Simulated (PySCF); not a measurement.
CHCl$_{3}$, charge -1, doublet, at the geometry of the source list (a state made from the parent by changing its charge; the spin is typed, not shown lowest) (in this run its highest filled SCF level lies above zero, so its values depend strongly on the basis, on diffuse functions most of all); DF-PBE/STO-3G (PySCF).

Input for PySCF:
```python
from pyscf import gto, scf, dft

mol = gto.M(
    atom='''
Cl   -0.80000000    1.48110000   -0.43510000
C     0.00290000    0.00110000    0.11580000
Cl   -0.90250000   -1.42970000   -0.40560000
Cl    1.66890000   -0.06370000   -0.48340000
H     0.03060000    0.01120000    1.20840000
''',
    basis='sto-3g',
    charge=-1,
    spin=1,
    verbose=4,
)

mf = dft.UKS(mol)
mf.xc = 'pbe'
mf = mf.density_fit(auxbasis='def2-universal-jkfit')
mf.kernel()
```

It wrote (shortened):

```
PySCF version 2.14.0

[INPUT] verbose = 4
[INPUT] num. atoms = 5
[INPUT] num. electrons = 59
[INPUT] charge = -1
[INPUT] spin (= nelec alpha-beta = 2S) = 1
[INPUT] symmetry False subgroup None
[INPUT] Mole.unit = angstrom
[INPUT] Symbol           X                Y                Z      unit          X                Y                Z       unit  Magmom
[INPUT]  1 Cl    -0.800000000000   1.481100000000  -0.435100000000 AA   -1.511780899652   2.798873363093  -0.822219836798 Bohr   0.0
[INPUT]  2 C      0.002900000000   0.001100000000   0.115800000000 AA    0.005480205761   0.002078698737   0.218830285225 Bohr   0.0
[INPUT]  3 Cl    -0.902500000000  -1.429700000000  -0.405600000000 AA   -1.705477827420  -2.701741440291  -0.766472916124 Bohr   0.0
[INPUT]  4 Cl     1.668900000000  -0.063700000000  -0.483400000000 AA    3.153763929287  -0.120375554135  -0.913493608615 Bohr   0.0
[INPUT]  5 H      0.030600000000   0.011200000000   1.208400000000 AA    0.057825619412   0.021164932595   2.283545048924 Bohr   0.0

nuclear repulsion = 263.271923455643
number of shells = 19
number of NR pGTOs = 99
number of NR cGTOs = 33
basis = sto-3g
ecp = {}

******** <class 'pyscf.df.df_jk.DFUKS'> ********
method = DFUKS
initial guess = minao
damping factor = 0
level_shift factor = 0
DIIS = <class 'pyscf.scf.diis.CDIIS'>
diis_start_cycle = 1
diis_space = 8
diis_damp = 0
SCF conv_tol = 1e-09
SCF conv_tol_grad = None
SCF max_cycles = 50
direct_scf = False
number electrons alpha = 30  beta = 29
XC library pyscf.dft.libxc version 7.1.2
    S. Lehtola, C. Steigemann, M. J. T. Oliveira, and M. A. L. Marques,  SoftwareX 7, 1–5 (2018)
XC functionals = pbe
    J. P. Perdew, K. Burke, and M. Ernzerhof,  Phys. Rev. Lett. 77, 3865 (1996)
    J. P. Perdew, K. Burke, and M. Ernzerhof,  Phys. Rev. Lett. 78, 1396 (1997)
    J. P. Perdew, K. Burke, and M. Ernzerhof,  Phys. Rev. Lett. 77, 3865 (1996)
    J. P. Perdew, K. Burke, and M. Ernzerhof,  Phys. Rev. Lett. 78, 1396 (1997)
radial grids:
    Treutler-Ahlrichs [JCP 102, 346 (1995); DOI:10.1063/1.469408] (M4) radial grids

becke partition: Becke, JCP 88, 2547 (1988); DOI:10.1063/1.454033
pruning grids: <function nwchem_prune>
grids dens level: 3
symmetrized grids: False
atomic radii adjust function: <function treutler_atomic_radii_adjust>
small_rho_cutoff = 0
Set gradient conv threshold to 3.16228e-05
tot grids = 80568
init E= -1402.63125721421

cycle= 1 E= -1402.91805378128  delta_E= -0.287  |g|= 0.163  |ddm|= 2.85
cycle= 2 E= -1402.90767730858  delta_E= 0.0104  |g|= 0.222  |ddm|= 0.672
cycle= 3 E= -1402.9432916599  delta_E= -0.0356  |g|= 0.027  |ddm|= 0.354
cycle= 4 E= -1402.9438829839  delta_E= -0.000591  |g|= 0.00202  |ddm|= 0.0802
cycle= 5 E= -1402.94388693416  delta_E= -3.95e-06  |g|= 0.0004  |ddm|= 0.00723
cycle= 6 E= -1402.94388595046  delta_E= 9.84e-07  |g|= 0.000764  |ddm|= 0.0134
cycle= 7 E= -1402.94388727565  delta_E= -1.33e-06  |g|= 3.34e-05  |ddm|= 0.00963
cycle= 8 E= -1402.94388727741  delta_E= -1.76e-09  |g|= 3.96e-06  |ddm|= 0.000254
cycle= 9 E= -1402.94388727743  delta_E= -1.48e-11  |g|= 3.08e-07  |ddm|= 1.64e-05
Extra cycle  E= -1402.94388727743  delta_E= 1.59e-12  |g|= 4.36e-07  |ddm|= 7.19e-06
converged SCF energy = -1402.94388727743  <S^2> = 0.7510477  2S+1 = 2.0010474
```
